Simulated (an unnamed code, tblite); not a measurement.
# Chalcopyrite ZnSiP2: properties by level of theory

Reference values: lattice constant a 5.399 Å (measured, 293 K, not corrected to a static lattice; as tabulated in Martinez et al. (2015), arXiv:1506.05371); lattice parameter c 10.450 Å (measured, 293 K, no zero-point or thermal correction; as tabulated in Martinez et al. (2015), arXiv:1506.05371).

| level (code) | lattice constant a (Å) | lattice parameter c (Å) |
|---|---|---|
| GFN2-xTB (tblite) | 5.504 | 10.656 |
| LDA (unnamed code) | (withheld) | 10.380 |
| PBEsol (unnamed code) | 5.353 | 10.444 |
| PBE-D4 (unnamed code) | 5.355 | 10.422 |
| rVV10 (unnamed code) | 5.435 | (withheld) |

### Question
Some entries are withheld; supply them.

### Answer

- LDA (unnamed code), lattice constant a (Å): 5.306
- rVV10 (unnamed code), lattice parameter c (Å): 10.579

Differences from the reference values (errors of the level alone only where the reference is corrected to a static lattice):

```
level     lattice constant a (%)  lattice parameter c (%)
--------  ----------------------  -----------------------
GFN2-xTB                   +1.94                    +1.97
LDA                        -1.72                    -0.67
PBEsol                     -0.85                    -0.06
PBE-D4                     -0.81                    -0.27
rVV10                      +0.67                    +1.23
```

Nearest: lattice constant a, not ranked (reference at room or unstated temperature); lattice parameter c, not ranked (reference at room or unstated temperature).

Caveats: the method was fitted mainly to molecules (GFN2-xTB); the run uses a supercell at the zone centre in place of a k mesh (GFN2-xTB). The unnamed code's density-functional and Hartree–Fock values are scalar-relativistic unless marked +SOC, with PAW data made under PBE.

Differences are worked out from the printed values.

Computed values are for the static lattice.
